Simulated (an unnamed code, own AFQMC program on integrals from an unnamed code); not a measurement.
**BSi (doublet): quantum Monte Carlo beside coupled cluster, cc-pVTZ**

Aim: compute BSi (doublet) with auxiliary-field quantum Monte Carlo on the same integrals as coupled cluster, and set the energies side by side.

The runs use the unnamed code, Gaussian basis, and an in-house AFQMC program on its integrals; all values are calculated; cc-pVTZ, frozen cores.

To be run: PBE (unrestricted); CCSD(T) on UHF; CCSDT(Q) on UHF; r2SCAN (unrestricted); PBE0 (unrestricted); B3LYP (unrestricted); wB97M-V (unrestricted); B2PLYP (unrestricted); Phaseless AFQMC, CISD trial on UHF; Phaseless AFQMC, single-determinant trial on UHF.

1 further run of the same task is left out (it didn't finish).

### 1 The geometry

The geometry is a PBE0/def2-TZVP stationary point (not a proven minimum).

2 atoms, charge 0, spin multiplicity 2.

Atoms are counted from 1 here; the program's logs count them from 0.

Bond lengths: Si1–B2 1.919 Å.

### 2 PBE (unrestricted)

Contents of in.yaml:

```yaml
crystal:
  periodic: [false, false, false]
  atoms:
    - {symbol: Si, position_ang: [0.000000, 0.000000, 0.000000]}
    - {symbol: B, position_ang: [0.000000, 0.000000, 1.919159]}
basis:
  gaussian: {orbitals: cc-pVTZ}
magnetization: {spin_polarized: true, initial_magnetization: 1}
hamiltonian: {xc: {name: PBE}}
output: {orbitals: {seedname: orbitals}}
```

Run with:

```sh
dft run in.yaml --threads 1 --pin off --events-out ev --progress --plain --max-ram 8192MiB --backend cpu
```

The program printed:

```text
Functional definition: PBE
  name "PBE"
  cite "Perdew, Burke & Ernzerhof, Phys. Rev. Lett. 77, 3865 (1996) doi:10.1103/PhysRevLett.77.3865"
  parent pbe
  parameter kappa = 0.804
  parameter beta = 0.06672455060314922
  exchange = pbe_x(kappa = kappa, mu = beta*pi^2/3)
  correlation = pbe_c(beta = beta)
487 factors; their error is unknown
mean field evaluation 1: about -8540.5125 eV, gradient 1.7e1 eV
mean field evaluation 2: about -8524.6905 eV, gradient 3.9e1 eV
mean field evaluation 4: about -8542.6771 eV, gradient 2.8e0 eV
mean field evaluation 8: about -8542.6771 eV, gradient 2.8e0 eV
mean field evaluation 16: about -8543.2414 eV, gradient 1.0e0 eV
mean field evaluation 32: about -8543.3272 eV, gradient 6.9e-6 eV
mean field evaluation 64: about -8542.9462 eV, gradient 5.3e0 eV
mean field evaluation 96: about -8541.6537 eV, gradient 5.5e-6 eV
mean field evaluation 128: about -8543.2047 eV, gradient 2.4e0 eV
mean field -8543.32718626 eV, -313.9614832200 hartree, gradient 6.0e-6 eV, S^2 1.767348; 10 other end points of the search recorded, 0 dependent functions left out
reference -8543.32721257 eV, -313.9614841866 hartree; 10, 9 occupied and 54, 55 virtual orbitals, 487 factors
Total energy: -8543.32721257 eV, -313.9614841866 hartree
```

Run time: 6.5 s. Hardware: 1 thread of AMD EPYC 7R13 (Zen 3), shared host; peak memory 0.72 GiB.

From the report: ⟨S²⟩ of the determinant 1.767 (pure doublet: 0.75). The determinant is far from a pure spin state, so its energy mixes those of several spin states (harmless only where they are near-degenerate, as at dissociation).

### 3 CCSD(T) on UHF

Changes to in.yaml since step 2:

```diff
@@ -8,3 +8,2 @@
 magnetization: {spin_polarized: true, initial_magnetization: 1}
-hamiltonian: {xc: {name: PBE}}
-output: {orbitals: {seedname: orbitals}}
+correlation: {method: ccsd_t, electrons: outside_noble_gas, hamiltonian_folder: ham}
```

Run with:

```sh
dft run in.yaml --threads 1 --pin off --events-out ev --progress --plain --max-ram 24576MiB --backend cuda --devices 0, --max-vram 18GiB
```

The program printed:

```text
Functional definition: HF
  name "HF"
  cite "Fock, Z. Phys. 61, 126 (1930) doi:10.1007/BF01340294"
  parent pbe
  exchange = exact_x
  correlation = 0
387 factors; integrals over basis functions are off by at most 1.2e-3 eV
mean field evaluation 1: about -8527.3652 eV, gradient 4.9e0 eV
mean field evaluation 2: about -8527.3686 eV, gradient 4.9e0 eV
mean field evaluation 4: about -8527.7121 eV, gradient 1.5e0 eV
mean field evaluation 8: about -8527.7862 eV, gradient 2.7e-1 eV
mean field evaluation 16: about -8528.5625 eV, gradient 1.4e-1 eV
mean field evaluation 32: about -8528.9580 eV, gradient 2.0e-1 eV
mean field evaluation 64: about -8527.3652 eV, gradient 4.9e0 eV
mean field evaluation 96: about -8529.6963 eV, gradient 1.4e-1 eV
mean field evaluation 128: about -8529.4540 eV, gradient 2.5e0 eV
mean field evaluation 160: about -8529.6722 eV, gradient 5.5e-1 eV
mean field evaluation 192: about -8528.1150 eV, gradient 7.2e-1 eV
mean field evaluation 224: about -8528.8716 eV, gradient 2.7e-4 eV
mean field evaluation 256: about -8529.5840 eV, gradient 2.8e-1 eV
mean field evaluation 288: about -8529.6096 eV, gradient 8.0e-4 eV
mean field evaluation 320: about -8528.6919 eV, gradient 1.4e0 eV
mean field evaluation 352: about -8528.5342 eV, gradient 2.4e-1 eV
mean field evaluation 384: about -8528.8146 eV, gradient 1.0e0 eV
mean field evaluation 416: about -8527.8585 eV, gradient 2.4e-1 eV
mean field evaluation 448: about -8526.7557 eV, gradient 1.8e-3 eV
mean field evaluation 480: about -8529.6925 eV, gradient 3.2e-1 eV
mean field evaluation 512: about -8529.5879 eV, gradient 2.8e-1 eV
mean field evaluation 544: about -8528.4984 eV, gradient 1.1e0 eV
mean field evaluation 576: about -8528.5310 eV, gradient 1.7e-1 eV
mean field evaluation 608: about -8528.5299 eV, gradient 3.2e-1 eV
mean field evaluation 640: about -8528.4665 eV, gradient 6.7e-1 eV
mean field evaluation 672: about -8528.5569 eV, gradient 2.7e-1 eV
mean field evaluation 704: about -8528.5547 eV, gradient 2.6e-1 eV
mean field evaluation 736: about -8528.1230 eV, gradient 9.9e-3 eV
mean field evaluation 768: about -8526.4390 eV, gradient 2.0e-3 eV
mean field evaluation 800: about -8526.7557 eV, gradient 3.1e-2 eV
mean field evaluation 832: about -8526.4252 eV, gradient 1.1e-2 eV
mean field evaluation 864: about -8525.6920 eV, gradient 2.5e-2 eV
mean field evaluation 896: about -8525.3642 eV, gradient 6.3e-1 eV
mean field evaluation 928: about -8524.8452 eV, gradient 6.2e-1 eV
mean field evaluation 960: about -8524.7722 eV, gradient 2.2e-3 eV
mean field evaluation 992: about -8525.3488 eV, gradient 7.9e-3 eV
mean field evaluation 1024: about -8529.6974 eV, gradient 3.4e-3 eV
mean field evaluation 1056: about -8529.5835 eV, gradient 1.4e-1 eV
mean field evaluation 1088: about -8529.6974 eV, gradient 2.0e-4 eV
mean field evaluation 1120: about -8527.7693 eV, gradient 6.1e-2 eV
mean field -8529.69743930 eV, -313.4605992575 hartree, gradient 3.9e-6 eV, S^2 1.814222; 28 other end points of the search recorded, 0 dependent functions left out
determinant -8529.69743930 eV, -313.4605992575 hartree, with singles and doubles -8534.06309737 eV, -313.6210342325 hartree
determinant -8529.60957753 eV, -313.4573703972 hartree, with singles and doubles -8534.03603124 eV, -313.6200395708 hartree
determinant -8528.87157001 eV, -313.4302491213 hartree, with singles and doubles -8533.50098889 eV, -313.6003771268 hartree
determinant -8528.64348031 eV, -313.4218669792 hartree, with singles and doubles -8533.12153136 eV, -313.5864323198 hartree
determinant -8528.56509019 eV, -313.4189861955 hartree, with singles and doubles -8533.24662186 eV, -313.5910293110 hartree
determinant -8528.12301754 eV, -313.4027403252 hartree, with singles and doubles -8532.96526104 eV, -313.5806894918 hartree
determinant -8527.85822855 eV, -313.3930095091 hartree, with singles and doubles -8533.47283765 eV, -313.5993425879 hartree
determinant -8527.77462272 eV, -313.3899370516 hartree, with singles and doubles -8533.52169840 eV, -313.6011381874 hartree
determinant -8526.75574276 eV, -313.3524939039 hartree, with singles and doubles -8530.92744187 eV, -313.5058010186 hartree
determinant -8526.51441993 eV, -313.3436254534 hartree, with singles and doubles -8530.99040870 eV, -313.5081150067 hartree
determinant -8526.43903427 eV, -313.3408550814 hartree, with singles and doubles -8531.10227881 eV, -313.5122261576 hartree
determinant -8526.42519638 eV, -313.3403465486 hartree, with singles and doubles -8531.28509440 eV, -313.5189445064 hartree
determinant -8529.69743930 eV, -313.4605992575 hartree, with singles and doubles -8534.00931387 eV, -313.6190577256 hartree
determinant -8529.60957753 eV, -313.4573703972 hartree, with singles and doubles -8533.98515672 eV, -313.6181699666 hartree
determinant -8527.77462272 eV, -313.3899370516 hartree, with singles and doubles -8533.41403066 eV, -313.5971814710 hartree
6 core orbitals not correlated: weight in the atoms' cores, before any rotation towards them, 1.000 or more for the frozen orbitals, at most 0.000 for the correlated occupied ones
reference -8529.69743930 eV, -313.4605992575 hartree; 4, 3 occupied and 54, 55 virtual orbitals, 387 factors
second order -3.40674478 eV of doubles, -0.00000000 eV of singles
cycle   1  -4.31187361 eV  change    9.7e-7 eV  update   3.3e-6
perturbative correction -0.29372434 eV, -0.0107941704 hartree
WARN: the results are in doubt because among natural orbitals full CI differs from the method by +0.543 eV
Total energy: -8534.30303724 eV, -313.6298518604 hartree
In doubt: among natural orbitals full CI differs from the method by +0.543 eV
```

It took 10 s on 1 × NVIDIA H100 80GB HBM3 with 1 thread of AMD EPYC 7R13 (Zen 3), shared host; peak host memory 0.8 GiB.

From the report: ⟨S²⟩ of the determinant 1.814 (pure doublet: 0.75); correlation -4.6056 eV; T1 0.029; largest double amplitude 0.08. The determinant is far from a pure spin state, so its energy mixes those of several spin states (harmless only where they are near-degenerate, as at dissociation). Mind the lines of doubt at the end of the log.

This run also writes the integrals to the folder ham.

### 4 CCSDT(Q) on UHF

Changes to in.yaml since step 3:

```diff
@@ -8,2 +8,2 @@
 magnetization: {spin_polarized: true, initial_magnetization: 1}
-correlation: {method: ccsd_t, electrons: outside_noble_gas, hamiltonian_folder: ham}
+correlation: {method: ccsdt_q, electrons: outside_noble_gas}
```

The command is unchanged.

The program printed:

```text
Functional definition: HF
  name "HF"
  cite "Fock, Z. Phys. 61, 126 (1930) doi:10.1007/BF01340294"
  parent pbe
  exchange = exact_x
  correlation = 0
739 factors; integrals over basis functions are off by at most 1.6e-7 eV
mean field evaluation 1: about -8527.3647 eV, gradient 4.9e0 eV
mean field evaluation 2: about -8527.3685 eV, gradient 4.9e0 eV
mean field evaluation 4: about -8527.7121 eV, gradient 1.5e0 eV
mean field evaluation 8: about -8527.7862 eV, gradient 2.7e-1 eV
mean field evaluation 16: about -8528.5337 eV, gradient 1.0e0 eV
mean field evaluation 32: about -8528.9575 eV, gradient 2.1e-1 eV
mean field evaluation 64: about -8527.6381 eV, gradient 2.4e0 eV
mean field evaluation 96: about -8529.6852 eV, gradient 2.3e-1 eV
mean field evaluation 128: about -8529.6145 eV, gradient 4.3e-1 eV
mean field evaluation 160: about -8529.6970 eV, gradient 1.3e-1 eV
mean field evaluation 192: about -8529.5195 eV, gradient 2.0e0 eV
mean field evaluation 224: about -8529.6032 eV, gradient 3.0e-1 eV
mean field evaluation 256: about -8527.7746 eV, gradient 1.5e-4 eV
mean field evaluation 288: about -8529.6096 eV, gradient 1.4e-2 eV
mean field evaluation 320: about -8528.5260 eV, gradient 1.9e-1 eV
mean field evaluation 352: about -8528.5585 eV, gradient 2.8e-1 eV
mean field evaluation 384: about -8528.5411 eV, gradient 1.9e-1 eV
mean field evaluation 416: about -8528.5985 eV, gradient 4.8e-1 eV
mean field evaluation 448: about -8528.5070 eV, gradient 3.8e-1 eV
mean field evaluation 480: about -8528.6041 eV, gradient 7.1e-1 eV
mean field evaluation 512: about -8527.6448 eV, gradient 3.9e0 eV
mean field evaluation 544: about -8527.9160 eV, gradient 8.3e-1 eV
mean field evaluation 576: about -8527.8692 eV, gradient 1.1e-1 eV
mean field evaluation 608: about -8526.5072 eV, gradient 1.9e-1 eV
mean field evaluation 640: about -8529.6974 eV, gradient 1.8e-3 eV
mean field evaluation 672: about -8529.6096 eV, gradient 6.0e-3 eV
mean field evaluation 704: about -8528.6955 eV, gradient 1.4e0 eV
mean field evaluation 736: about -8528.5763 eV, gradient 4.9e-1 eV
mean field evaluation 768: about -8528.5770 eV, gradient 4.9e-1 eV
mean field evaluation 800: about -8528.5299 eV, gradient 2.7e-1 eV
mean field evaluation 832: about -8528.1230 eV, gradient 2.7e-2 eV
mean field evaluation 864: about -8526.4495 eV, gradient 1.2e0 eV
mean field evaluation 896: about -8526.4390 eV, gradient 2.5e-2 eV
mean field evaluation 928: about -8528.1230 eV, gradient 4.7e-4 eV
mean field -8529.69744443 eV, -313.4605994463 hartree, gradient 5.4e-6 eV, S^2 1.814222; 26 other end points of the search recorded, 0 dependent functions left out
determinant -8529.69744443 eV, -313.4605994463 hartree, with singles and doubles -8534.06238960 eV, -313.6210082224 hartree
determinant -8529.60958206 eV, -313.4573705636 hartree, with singles and doubles -8534.03466995 eV, -313.6199895443 hartree
determinant -8528.87157316 eV, -313.4302492369 hartree, with singles and doubles -8533.49686445 eV, -313.6002255566 hartree
determinant -8528.64348464 eV, -313.4218671382 hartree, with singles and doubles -8533.11770764 eV, -313.5862918010 hartree
determinant -8528.56509622 eV, -313.4189864169 hartree, with singles and doubles -8533.23659308 eV, -313.5906607601 hartree
determinant -8528.12301926 eV, -313.4027403883 hartree, with singles and doubles -8532.96381471 eV, -313.5806363399 hartree
determinant -8527.77462751 eV, -313.3899372276 hartree, with singles and doubles -8533.52116995 eV, -313.6011187673 hartree
determinant -8526.75575147 eV, -313.3524942238 hartree, with singles and doubles -8530.92892114 eV, -313.5058553806 hartree
determinant -8526.51442522 eV, -313.3436256477 hartree, with singles and doubles -8530.98870247 eV, -313.5080523040 hartree
determinant -8526.43903911 eV, -313.3408552595 hartree, with singles and doubles -8531.10286182 eV, -313.5122475827 hartree
determinant -8529.69744443 eV, -313.4605994463 hartree, with singles and doubles -8534.00931759 eV, -313.6190578621 hartree
determinant -8529.60958206 eV, -313.4573705636 hartree, with singles and doubles -8533.98515941 eV, -313.6181700655 hartree
determinant -8527.77462751 eV, -313.3899372276 hartree, with singles and doubles -8533.41403292 eV, -313.5971815541 hartree
6 core orbitals not correlated: weight in the atoms' cores, before any rotation towards them, 1.000 or more for the frozen orbitals, at most 0.000 for the correlated occupied ones
reference -8529.69744443 eV, -313.4605994463 hartree; 4, 3 occupied and 54, 55 virtual orbitals, 739 factors
second order -3.40675262 eV of doubles, -0.00000000 eV of singles
cycle   1  -3.94267859 eV  change   -5.4e-1 eV  update   9.1e-2
cycle   2  -4.43041448 eV  change   -4.9e-1 eV  update   5.1e-2
cycle   3  -4.57528303 eV  change   -1.4e-1 eV  update   3.0e-2
cycle   4  -4.57263080 eV  change    2.7e-3 eV  update   2.0e-2
cycle   5  -4.60295501 eV  change   -3.0e-2 eV  update   1.8e-2
cycle   6  -4.63223532 eV  change   -2.9e-2 eV  update   1.7e-2
cycle   7  -4.65476166 eV  change   -2.3e-2 eV  update   1.6e-2
cycle   8  -4.72310648 eV  change   -6.8e-2 eV  update   1.5e-2
cycle   9  -4.82361599 eV  change   -1.0e-1 eV  update   1.3e-2
cycle  10  -4.84695644 eV  change   -2.3e-2 eV  update   8.9e-3
cycle  11  -4.89495474 eV  change   -4.8e-2 eV  update   6.1e-3
cycle  12  -4.88340587 eV  change    1.2e-2 eV  update   3.6e-3
cycle  13  -4.92002610 eV  change   -3.7e-2 eV  update   2.7e-3
cycle  14  -4.89666522 eV  change    2.3e-2 eV  update   1.6e-3
cycle  15  -4.90861321 eV  change   -1.2e-2 eV  update   1.3e-3
cycle  16  -4.90388986 eV  change    4.7e-3 eV  update   3.6e-4
cycle  17  -4.90740113 eV  change   -3.5e-3 eV  update   4.6e-4
cycle  18  -4.90789518 eV  change   -4.9e-4 eV  update   1.5e-4
cycle  19  -4.90805871 eV  change   -1.6e-4 eV  update   8.9e-5
cycle  20  -4.90809183 eV  change   -3.3e-5 eV  update   5.2e-5
cycle  21  -4.90801667 eV  change    7.5e-5 eV  update   3.1e-5
cycle  22  -4.90798150 eV  change    3.5e-5 eV  update   1.6e-5
cycle  23  -4.90797564 eV  change    5.9e-6 eV  update   9.6e-6
cycle  24  -4.90797274 eV  change    2.9e-6 eV  update   4.8e-6
cycle  25  -4.90797674 eV  change   -4.0e-6 eV  update   2.9e-6
cycle  26  -4.90797669 eV  change    5.1e-8 eV  update   1.3e-6
cycle  27  -4.90797631 eV  change    3.8e-7 eV  update   7.0e-7
cycle  28  -4.90797581 eV  change    5.0e-7 eV  update   3.8e-7
cycle  29  -4.90797564 eV  change    1.6e-7 eV  update   2.4e-7
cycle  30  -4.90797565 eV  change   -6.2e-9 eV  update   1.9e-7
cycle  31  -4.90797563 eV  change    2.0e-8 eV  update   1.3e-7
perturbative correction -0.19040489 eV, -0.0069972508 hartree
WARN: the results are in doubt because among natural orbitals full CI differs from the method by +0.952 eV
Total energy: -8534.79582496 eV, -313.6479614748 hartree
In doubt: among natural orbitals full CI differs from the method by +0.952 eV
```

Wall time 10 s (1 × NVIDIA H100 80GB HBM3 with 1 thread of AMD EPYC 7R13 (Zen 3), shared host); peak host memory 0.82 GiB.

From the report: ⟨S²⟩ of the determinant 1.814 (pure doublet: 0.75); correlation -5.0984 eV; T1 0.037; largest double amplitude 0.50. The determinant is far from a pure spin state, so its energy mixes those of several spin states (harmless only where they are near-degenerate, as at dissociation). The program marks this result as in doubt; its last lines say why.

### 5 r2SCAN (unrestricted)

Changes to in.yaml since step 4:

```diff
@@ -8,2 +8,2 @@
 magnetization: {spin_polarized: true, initial_magnetization: 1}
-correlation: {method: ccsdt_q, electrons: outside_noble_gas}
+hamiltonian: {xc: {name: r2SCAN}}
```

Run with:

```sh
dft run in.yaml --threads 1 --pin off --events-out ev --progress --plain --max-ram 8192MiB --backend cpu
```

The program printed:

```text
Functional definition: r2SCAN
  name "r2SCAN"
  cite "Furness, Kaplan, Ning, Perdew & Sun, J. Phys. Chem. Lett. 11, 8208 (2020) doi:10.1021/acs.jpclett.0c02405"
  cite "Furness, Kaplan, Ning, Perdew & Sun, J. Phys. Chem. Lett. 11, 9248 (2020) doi:10.1021/acs.jpclett.0c03077"
  parent r2scan
  parameter k0 = 0.174
  parameter k1 = 0.065
  parameter a1 = 4.9479
  exchange = r2scan_x(k0 = k0, k1 = k1, a1 = a1)
  correlation = r2scan_c
487 factors; their error is unknown
mean field evaluation 1: about -8544.9581 eV, gradient 1.3e1 eV
mean field evaluation 2: about -8536.2710 eV, gradient 3.0e1 eV
mean field evaluation 4: about -8546.4232 eV, gradient 2.0e0 eV
mean field evaluation 8: about -8546.4232 eV, gradient 2.0e0 eV
mean field evaluation 16: about -8547.3206 eV, gradient 5.2e-1 eV
mean field evaluation 32: about -8546.9993 eV, gradient 5.7e0 eV
mean field evaluation 64: about -8546.6683 eV, gradient 7.5e0 eV
mean field evaluation 96: about -8546.5815 eV, gradient 7.7e-1 eV
mean field evaluation 128: about -8546.3349 eV, gradient 8.2e-3 eV
mean field -8547.32015982 eV, -314.1082222918 hartree, gradient 7.7e-6 eV, S^2 1.772644; 11 other end points of the search recorded, 0 dependent functions left out
reference -8547.32016984 eV, -314.1082226598 hartree; 10, 9 occupied and 54, 55 virtual orbitals, 487 factors
Total energy: -8547.32016984 eV, -314.1082226598 hartree
```

Run time: 14 s. Hardware: 1 thread of AMD EPYC 7R13 (Zen 3), shared host; peak memory 0.72 GiB.

From the report: ⟨S²⟩ of the determinant 1.773 (pure doublet: 0.75). The determinant is far from a pure spin state, so its energy mixes those of several spin states (harmless only where they are near-degenerate, as at dissociation).

### 6 PBE0 (unrestricted)

Changes to in.yaml since step 5:

```diff
@@ -8,2 +8,3 @@
 magnetization: {spin_polarized: true, initial_magnetization: 1}
-hamiltonian: {xc: {name: r2SCAN}}
+hamiltonian: {xc: {name: PBE0}}
+output: {orbitals: {seedname: orbitals}}
```

Launched as before.

The program printed:

```text
Functional definition: PBE0
  name "PBE0"
  cite "Adamo & Barone, J. Chem. Phys. 110, 6158 (1999) doi:10.1063/1.478522"
  cite "Perdew, Burke & Ernzerhof, Phys. Rev. Lett. 77, 3865 (1996) doi:10.1103/PhysRevLett.77.3865"
  parent pbe
  parameter a = 0.25
  parameter kappa = 0.804
  parameter beta = 0.06672455060314922
  exchange = (1 - a)*pbe_x(kappa = kappa, mu = beta*pi^2/3) + a*exact_x
  correlation = pbe_c(beta = beta)
496 factors; their error is unknown
mean field evaluation 1: about -8542.3876 eV, gradient 1.0e1 eV
mean field evaluation 2: about -8540.2317 eV, gradient 1.8e1 eV
mean field evaluation 4: about -8543.1952 eV, gradient 8.4e-1 eV
mean field evaluation 8: about -8543.2366 eV, gradient 7.2e-2 eV
mean field evaluation 16: about -8543.2470 eV, gradient 1.7e-1 eV
mean field evaluation 32: about -8542.5650 eV, gradient 8.3e0 eV
mean field evaluation 64: about -8543.2133 eV, gradient 1.7e-1 eV
mean field -8544.10758829 eV, -313.9901624654 hartree, gradient 2.0e-6 eV, S^2 1.774641; 6 other end points of the search recorded, 0 dependent functions left out
reference -8544.10760825 eV, -313.9901631992 hartree; 10, 9 occupied and 54, 55 virtual orbitals, 496 factors
Total energy: -8544.10760825 eV, -313.9901631992 hartree
```

Run time: 6 s. Hardware: 1 thread of AMD EPYC 7R13 (Zen 3), shared host; peak memory 0.98 GiB.

From the report: ⟨S²⟩ of the determinant 1.775 (pure doublet: 0.75). The determinant is far from a pure spin state, so its energy mixes those of several spin states (harmless only where they are near-degenerate, as at dissociation).

[end of part 1 of 2]
